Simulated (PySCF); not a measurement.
**Working out the ionisation energy of P**

P [Ne] 3s2 3p3 (4S) → P⁺ [Ne] 3s2 3p2 (3P). Calculation: PySCF 2.14, in aug-cc-pVTZ-DK (6s5p3d2f, 50 functions); scalar relativity by spin-free X2C-1e. Frozen: [Ne]. Energies in hartree (1 hartree = 27.21139 eV):

```tsv
part	P (lower)	P⁺ (upper)
UHF	-341.531556	-341.167705
CCSD correlation	-0.101653	-0.082581
(T)	-0.003977	-0.002308
```

Task: What does Hartree-Fock give?

Result: (-341.167705) − (-341.531556) = 0.363851 hartree = 9.901 eV.

Task: What do CCSD and CCSD(T) give?

Result: The CCSD correlation energies differ by 0.019072 hartree = 0.519 eV and the triples by 0.001669 hartree = 0.045 eV, so CCSD gives 10.420 eV and CCSD(T) 10.465 eV.

Measured between the centres of the two terms (NIST): 10.526 eV, so CCSD(T) (valence) is off by -0.061 eV.

What remains against the reference includes basis incompleteness, the frozen core and higher excitations.
